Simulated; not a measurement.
In PBE in a plane-wave PAW code, BAs in the zinc blende structure (F-43m) relaxes to a = 4.809 Å. As has 4 nearest neighbours from 2.08 Å (tetrahedral); B has 4 nearest neighbours from 2.08 Å (tetrahedral). Against the elements it lies at -0.027 eV/atom, with no fitted shifts.

It is gapped at this level: 1.20 eV (indirect). The valence maximum lies at Γ and the conduction minimum on the Γ–X line, 80 % of the way from Γ (6 equivalent valleys). The electron mass is 0.22, 0.22, 1.1 mₑ (principal values).

The bulk modulus is 1310 kbar.

Measured, for comparison: gap (eV) 1.82 [indirect, absorption edge; room temperature; sources disagree; as given in Joon Sang Kang, Man Li, Huan Wu et al., Applied Physics Letters (2019), arXiv:1911.11281] against 1.20 (no spin–orbit coupling); a (Å) 4.777 [room temperature; as given in M J Lucero, T M Henderson, G E Scuseria, Journal of Physics Condensed Matter (2012), arXiv:1111.4515] against 4.809; B₀ (GPa) 142 [temperature not stated; as given in PMC11618452 (zinc blende boron arsenide), quoting Tian et al.] against 131. The calculation is for a static lattice.

The PBE relaxation kept the symmetry of its start. The references are the lowest solids computed at this level, not always the standard phases. Spin–orbit coupling is left out wherever it is not named.

Potentials: the later of the program's two PAW sets.
